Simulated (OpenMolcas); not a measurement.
# HF (hydrogen fluoride): M06-L/cc-pVTZ

We compute energy and forces of HF (hydrogen fluoride). 

The results are computed with OpenMolcas 26.06.

## Step 1: The molecule

HF has 2 atoms, charge 0, and is taken as a singlet. As SMILES, `F`. The coordinates come from a PBE0-D4/def2-TZVP relaxation.

Bond lengths: F1–H2 0.920 Å.

## Step 2: Energy and gradient at M06-L/cc-pVTZ

run.inp

```
&gateway
 baslib=$CurrDir
 coord
 2
 angstrom
 F       -0.390000       0.144600      -0.196400
 H        0.390000      -0.144600       0.196400
 basis=cc-pVTZ
 group=NoSym

&seward
 gridinput
 Grid=UltraFine
 End of Grid

&scf
 ksdft=M06L
 thresholds=1e-10 1e-07 1e-07 1e-05
 prorbitals=1 1

&alaska
```

The basis set cc-pVTZ is read from a file made from the Basis Set Exchange's data (not shown).

Started as:

```
export MOLCAS_MEM=1860
pymolcas run.inp > run.log
```

What values should one expect? Wanted: total energy; dipole moment; HOMO energy; LUMO energy; HOMO–LUMO gap; largest force on an atom.

Computed results:

At M06-L/cc-pVTZ:

| quantity | value |
| --- | --- |
| total energy | -100.46073 Eh |
| dipole moment | 1.79 D |
| HOMO energy | -9.66 eV |
| LUMO energy | 0.80 eV |
| HOMO–LUMO gap | 10.46 eV |
| largest force on an atom | 0.132 eV/Å |

In words: Experiment gives 1.82 D for the dipole moment (NIST CCCBDB), so the computed value is 0.03 D (1.5 %) too low.

**Sources of the measured values.**

NIST CCCBDB quotes, for the gas: dipole moment 1.82 D.

The OpenMolcas run behind this (2 atoms in its input) took 5.7 s (wall time) on one thread of Arm Neoverse V2. The host was shared with other jobs, which can slow a run.
